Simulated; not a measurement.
Problem. Sr$_{3}$BiN (anti-perovskite, space group No. 221) is relaxed with PBE (plane waves, PAW). What lattice parameters of the conventional cell result?

Solution. a = 5.250 Å.

Problem. Is it a metal or does it have a gap at this level?

Solution. A gap of 0.29 eV, direct.

Measured, for comparison: gap (eV) 0.89 [optical gap; temperature not stated; phase assumed; as given in Frank Gäbler, Martin Kirchner, Walter Schnelle et al., Zeitschrift für anorganische und allgemeine Chemie (2004), doi:10.1002/zaac.200400256] against 0.29 (no spin–orbit coupling). The calculation is for a static lattice.

Space group Pm-3m (anti-perovskite). The first step of the workflow began from a Materials Project structure, measured or hypothetical; the Crystallography Open Database copy checked does not list it. Its standing as an ambient phase is unchecked. The cell was relaxed with PBE under the symmetry of its start; whether a distortion lowers the energy is not shown. Scalar-relativistic: spin–orbit coupling is off unless named, which matters more the heavier the elements.

Potentials: the later of the program's two PAW sets.
